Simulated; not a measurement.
# AlH4+ (singlet): from Hartree-Fock to the top rungs, aug-cc-pVDZ

Aim: climb from Hartree-Fock through coupled cluster and multireference methods for AlH4+ (singlet) at one geometry and basis, and see what each rung misses.

Method: aug-cc-pVDZ, core rule «outside noble gas», up to 5 orbitals frozen; program: unnamed code, Gaussian basis.

To be run: UHF; CCSD(T) on RHF; CCSD(T) on UHF; BCCD(T) on RHF; CISD; CCSDT(Q) on RHF; CCSDT(Q) on UHF; CCSDTQ on RHF; CASSCF and MRCISD+Q, 6 electrons in 8 orbitals; CASSCF and NEVPT2, 6 electrons in 8 orbitals; Full CI.

9 further runs of the same task are left out: 2 for a known fault of the program, 1 that didn't finish, 6 set aside as unsound or not needed.

**1. The geometry**

The geometry is a PBE0/def2-TZVP stationary point (not a proven minimum) of the parent state, kept for this charge and spin.

5 atoms, charge 1, spin multiplicity 1.

Atoms are counted from 1 here; the program's logs count them from 0.

Bond lengths: Al1–H2 1.663 Å, Al1–H3 1.663 Å, Al1–H4 1.663 Å, Al1–H5 1.663 Å. Angles: H2–Al1–H3 135.7°, H2–Al1–H4 64.5°, H2–Al1–H5 135.7°, H3–Al1–H4 135.7°, H3–Al1–H5 64.5°, H4–Al1–H5 135.7°.

In the tables R marks a restricted determinant and U an unrestricted one; 'valence' is the active space of 6 electrons in 8 orbitals; energies count from the table's Hartree-Fock row.

**2. UHF**

The input, in.yaml:

```yaml
crystal:
  periodic: [false, false, false]
  atoms:
    - {symbol: Al, position_ang: [0.000000, 0.000000, 0.000000]}
    - {symbol: H, position_ang: [0.621180, 1.410429, 0.625916]}
    - {symbol: H, position_ang: [-0.624953, -1.407416, 0.628935]}
    - {symbol: H, position_ang: [-0.629895, 1.403521, -0.632699]}
    - {symbol: H, position_ang: [0.633669, -1.406534, -0.622152]}
basis:
  gaussian: {orbitals: aug-cc-pVDZ}
total_charge: 1
magnetization: {spin_polarized: true, initial_magnetization: 0}
hamiltonian: {xc: hf}
output: {orbitals: {seedname: orbitals}}
```

On the command line:

```bash
$ dft run in.yaml --threads 1 --pin off --events-out ev --progress --plain --max-ram 4160MiB --backend cpu
```

Output:

```text
Functional definition: HF
  name "HF"
  cite "Fock, Z. Phys. 61, 126 (1930) doi:10.1007/BF01340294"
  parent pbe
  exchange = exact_x
  correlation = 0
697 factors; their error is unknown
mean field evaluation 1: about -6626.7722 eV, gradient 1.2e1 eV
mean field evaluation 2: about -6628.4253 eV, gradient 2.2e0 eV
mean field evaluation 4: about -6628.4855 eV, gradient 7.5e-2 eV
mean field evaluation 8: about -6628.7229 eV, gradient 2.3e-2 eV
mean field evaluation 16: about -6629.0556 eV, gradient 2.1e0 eV
mean field evaluation 32: about -6633.3177 eV, gradient 2.7e-4 eV
mean field evaluation 64: about -6633.0754 eV, gradient 3.1e-2 eV
mean field -6633.31767916 eV, -243.7699284850 hartree, gradient 1.2e-5 eV, S^2 1.068205; 5 other end points of the search recorded, 0 dependent functions left out
reference -6633.31767916 eV, -243.7699284850 hartree; 8, 8 occupied and 55, 55 virtual orbitals, 697 factors
Total energy: -6633.31767916 eV, -243.7699284850 hartree
```

Run time: 0.69 s. Hardware: 1 thread of AMD EPYC 7R13, shared host.

From the report: ⟨S²⟩ of the determinant 1.068 (pure singlet: 0.00). The determinant is far from a pure spin state, so its energy mixes those of several spin states (harmless only where they are near-degenerate, as at dissociation).

The unrestricted solution breaks the spin symmetry, so the restricted determinant is unstable here.

**3. CCSD(T) on RHF**

in.yaml: that of step 2 with these lines changed.

```diff
@@ -11,4 +11,4 @@
 total_charge: 1
-magnetization: {spin_polarized: true, initial_magnetization: 0}
-hamiltonian: {xc: hf}
-output: {orbitals: {seedname: orbitals}}
+magnetization: {spin_polarized: false}
+correlation: {method: ccsd_t, electrons: outside_noble_gas}
+output: {forces: true}
```

Launched as before.

Output, shortened:

```text
Functional definition: HF
  name "HF"
  cite "Fock, Z. Phys. 61, 126 (1930) doi:10.1007/BF01340294"
  parent pbe
[...]
605 factors; integrals over basis functions are off by at most 1.6e-3 eV
[...]
mean field -6630.03806657 eV, -243.6494049453 hartree, gradient 1.1e-6 eV, S^2 0.000000; 6 other end points of the search recorded, 0 dependent functions left out; unrestricted orbitals would lower it
[...]
determinant -6630.03806657 eV, -243.6494049453 hartree, with singles and doubles -6635.31796077 eV, -243.8434374782 hartree
determinant -6628.72333796 eV, -243.6010895598 hartree, with singles and doubles -6633.02311676 eV, -243.7591035165 hartree
[...]
unrestricted determinant -6633.31811562 eV, -243.7699445246 hartree, S^2 1.0682
5 core orbitals not correlated: weight in the atoms' cores, before any rotation towards them, 1.000 or more for the frozen orbitals, at most 0.000 for the correlated occupied ones
reference -6630.03806657 eV, -243.6494049453 hartree; 3, 3 occupied and 55, 55 virtual orbitals, 605 factors
second order -3.60049932 eV of doubles, -0.00000000 eV of singles
cycle   1  -4.12036114 eV  change   -9.5e-1 eV  update   1.4e-1
[...]
cycle  19  -5.28569594 eV  change    2.9e-7 eV  update   1.2e-7
perturbative correction -0.59481591 eV, -0.0218590816 hartree
WARN: these amplitudes may be one of several solutions (largest doubles amplitude 0.71, level shift 2.06 eV)
[...]
WARN: the results are in doubt because the forces break the atoms' symmetry
Total energy: -6635.91857842 eV, -243.8655097698 hartree
Atom 0 at     0.000000     0.000000     0.000000 Å, force     0.000000    -0.000002     0.000000 eV/Å
Atom 1 at     0.621180     1.410429     0.625916 Å, force     0.347016     0.185120    -0.037381 eV/Å
Atom 2 at    -0.624953    -1.407416     0.628935 Å, force    -0.346787    -0.185301    -0.038578 eV/Å
Atom 3 at    -0.629895     1.403521    -0.632699 Å, force    -0.348156     0.183145     0.036494 eV/Å
Atom 4 at     0.633669    -1.406534    -0.622152 Å, force     0.347928    -0.182961     0.039466 eV/Å
Dipole moment:    -0.000000     0.000000    -0.000000 e Å
In doubt: the forces break the atoms' symmetry
```

It took 4.2 s on 1 thread of AMD EPYC 7R13, shared host.

From the report: correlation -5.8805 eV; T1 0.046; largest double amplitude 0.71. Mind the lines of doubt at the end of the log.

**4. CCSD(T) on UHF**

in.yaml: that of step 3 with these lines changed.

```diff
@@ -11,3 +11,3 @@
 total_charge: 1
-magnetization: {spin_polarized: false}
+magnetization: {spin_polarized: true, initial_magnetization: 0}
 correlation: {method: ccsd_t, electrons: outside_noble_gas}
```

The command is unchanged.

Output, shortened:

```text
Functional definition: HF
  name "HF"
  cite "Fock, Z. Phys. 61, 126 (1930) doi:10.1007/BF01340294"
  parent pbe
[...]
605 factors; integrals over basis functions are off by at most 1.6e-3 eV
[...]
mean field -6633.31811562 eV, -243.7699445246 hartree, gradient 1.8e-6 eV, S^2 1.068205; 9 other end points of the search recorded, 0 dependent functions left out
determinant -6633.31811562 eV, -243.7699445246 hartree, with singles and doubles -6635.87559211 eV, -243.8639300520 hartree
determinant -6628.72333796 eV, -243.6010895598 hartree, with singles and doubles -6633.08362780 eV, -243.7613272559 hartree
5 core orbitals not correlated: weight in the atoms' cores, before any rotation towards them, 1.000 or more for the frozen orbitals, at most 0.000 for the correlated occupied ones
reference -6633.31811562 eV, -243.7699445246 hartree; 3, 3 occupied and 55, 55 virtual orbitals, 605 factors
second order -1.80486460 eV of doubles, -0.00000000 eV of singles
cycle   1  -2.51437709 eV  change   -1.4e-1 eV  update   2.2e-2
[...]
cycle  13  -2.53192028 eV  change    7.0e-7 eV  update   7.6e-7
perturbative correction -0.04478229 eV, -0.0016457189 hartree
[...]
Total energy: -6635.89481819 eV, -243.8646365975 hartree
Atom 0 at     0.000000     0.000000     0.000000 Å, force     0.000000    -0.000001     0.000000 eV/Å
Atom 1 at     0.621180     1.410429     0.625916 Å, force     0.090128     0.148061     0.090775 eV/Å
Atom 2 at    -0.624953    -1.407416     0.628935 Å, force    -0.090674    -0.147624     0.090941 eV/Å
Atom 3 at    -0.629895     1.403521    -0.632699 Å, force    -0.091042     0.147060    -0.091487 eV/Å
Atom 4 at     0.633669    -1.406534    -0.622152 Å, force     0.091588    -0.147496    -0.090230 eV/Å
Dipole moment:    -0.000000    -0.000000    -0.000000 e Å
```

It took 6.5 s on 1 thread of AMD EPYC 7R13, shared host; peak memory 0.32 GiB.

From the report: ⟨S²⟩ of the determinant 1.068 (pure singlet: 0.00); correlation -2.5767 eV; T1 0.022; largest double amplitude 0.03. The determinant is far from a pure spin state, so its energy mixes those of several spin states (harmless only where they are near-degenerate, as at dissociation).

**5. BCCD(T) on RHF**

in.yaml: that of step 4 with these lines changed.

```diff
@@ -11,4 +11,3 @@
 total_charge: 1
-magnetization: {spin_polarized: true, initial_magnetization: 0}
-correlation: {method: ccsd_t, electrons: outside_noble_gas}
-output: {forces: true}
+magnetization: {spin_polarized: false}
+correlation: {method: bccd_t, electrons: outside_noble_gas}
```

The command is unchanged.

Output, shortened:

```text
Functional definition: HF
  name "HF"
  cite "Fock, Z. Phys. 61, 126 (1930) doi:10.1007/BF01340294"
  parent pbe
[...]
605 factors; integrals over basis functions are off by at most 1.6e-3 eV
[...]
mean field -6630.03806657 eV, -243.6494049453 hartree, gradient 1.1e-6 eV, S^2 0.000000; 6 other end points of the search recorded, 0 dependent functions left out; unrestricted orbitals would lower it
[...]
determinant -6630.03806657 eV, -243.6494049453 hartree, with singles and doubles -6635.31796077 eV, -243.8434374782 hartree
determinant -6628.72333796 eV, -243.6010895598 hartree, with singles and doubles -6633.02311676 eV, -243.7591035165 hartree
[...]
unrestricted determinant -6633.31811562 eV, -243.7699445246 hartree, S^2 1.0682
5 core orbitals not correlated: weight in the atoms' cores, before any rotation towards them, 1.000 or more for the frozen orbitals, at most 0.000 for the correlated occupied ones
reference -6630.03806657 eV, -243.6494049453 hartree; 3, 3 occupied and 55, 55 virtual orbitals, 605 factors
second order -3.60049932 eV of doubles, -0.00000000 eV of singles
cycle   1  -4.14360886 eV  change   -9.8e-1 eV  update   1.4e-1
[...]
cycle  16  -5.29790974 eV  change   -1.9e-6 eV  update   1.0e-6
perturbative correction -0.59755236 eV, -0.0219596440 hartree
WARN: these amplitudes may be one of several solutions (largest doubles amplitude 0.72, level shift 2.06 eV)
Total energy: -6635.93352867 eV, -243.8660591812 hartree
```

Run time: 3 s. Hardware: 1 thread of AMD EPYC 7R13, shared host; peak memory 0.25 GiB.

From the report: correlation -5.8955 eV; largest double amplitude 0.72. The report flags that the cluster equations may have other roots.

**6. CISD**

in.yaml: that of step 5 with these lines changed.

```diff
@@ -11,3 +11,2 @@
 total_charge: 1
-magnetization: {spin_polarized: false}
-correlation: {method: bccd_t, electrons: outside_noble_gas}
+correlation: {active_space: {ras: {orbitals: [3, 0, 55], electrons: 6, max_holes: 2, max_particles: 2}, fixed_orbitals: true}}
```

Same command.

Output:

```text
Functional definition: HF
  name "HF"
  cite "Fock, Z. Phys. 61, 126 (1930) doi:10.1007/BF01340294"
  parent pbe
  exchange = exact_x
  correlation = 0
605 factors; integrals over basis functions are off by at most 1.6e-3 eV
mean field evaluation 1: about -6627.0125 eV, gradient 1.7e1 eV
mean field evaluation 2: about -6627.0119 eV, gradient 1.7e1 eV
mean field evaluation 4: about -6628.7182 eV, gradient 7.8e-1 eV
mean field evaluation 8: about -6628.7233 eV, gradient 1.2e-4 eV
mean field evaluation 16: about -6628.7233 eV, gradient 2.4e-6 eV
mean field evaluation 32: about -6628.7233 eV, gradient 2.9e-6 eV
mean field -6630.03806657 eV, -243.6494049453 hartree, gradient 1.1e-6 eV, S^2 0.000000; 5 other end points of the search recorded, 0 dependent functions left out
reference -6630.03806657 eV, -243.6494049453 hartree; 8, 8 occupied and 55, 55 virtual orbitals, 605 factors
state -6634.84669680 eV, -243.8261188467 hartree
Total energy: -6634.84669680 eV, -243.8261188467 hartree
```

Run time: 1.3 s. Hardware: 1 thread of AMD EPYC 7R13, shared host; peak memory 0.25 GiB.

From the report: 18,262 determinants.

**7. CCSDT(Q) on RHF**

in.yaml: that of step 6 with these lines changed.

```diff
@@ -11,2 +11,3 @@
 total_charge: 1
-correlation: {active_space: {ras: {orbitals: [3, 0, 55], electrons: 6, max_holes: 2, max_particles: 2}, fixed_orbitals: true}}
+magnetization: {spin_polarized: false}
+correlation: {method: ccsdt_q, electrons: outside_noble_gas}
```

Launched as before.

Output, shortened:

```text
Functional definition: HF
  name "HF"
  cite "Fock, Z. Phys. 61, 126 (1930) doi:10.1007/BF01340294"
  parent pbe
[...]
1079 factors; integrals over basis functions are off by at most 2.2e-7 eV
[...]
mean field -6630.03809394 eV, -243.6494059510 hartree, gradient 1.2e-6 eV, S^2 0.000000; 6 other end points of the search recorded, 0 dependent functions left out; unrestricted orbitals would lower it
determinant -6630.03809394 eV, -243.6494059510 hartree, with singles and doubles -6635.31793965 eV, -243.8434367020 hartree
determinant -6628.72336074 eV, -243.6010903971 hartree, with singles and doubles -6633.02313348 eV, -243.7591041308 hartree
[...]
unrestricted determinant -6633.31815211 eV, -243.7699458655 hartree, S^2 1.0682
5 core orbitals not correlated: weight in the atoms' cores, before any rotation towards them, 1.000 or more for the frozen orbitals, at most 0.000 for the correlated occupied ones
reference -6630.03809394 eV, -243.6494059510 hartree; 3, 3 occupied and 55, 55 virtual orbitals, 1079 factors
second order -3.60051446 eV of doubles, -0.00000000 eV of singles
cycle   1  -4.12035365 eV  change   -9.5e-1 eV  update   1.5e-1
[...]
cycle  22  -5.89438810 eV  change    1.3e-8 eV  update   1.0e-7
perturbative correction 0.01064845 eV, 0.0003913232 hartree
WARN: these amplitudes may be one of several solutions (largest doubles amplitude 1.01, level shift 2.06 eV)
Total energy: -6635.92183359 eV, -243.8656293951 hartree
```

Run time: 16 s. Hardware: 1 thread of AMD EPYC 7R13, shared host; peak memory 0.38 GiB.

From the report: correlation -5.8837 eV; T1 0.055; largest double amplitude 1.01. The report flags that the cluster equations may have other roots.

[end of part 1 of 2]
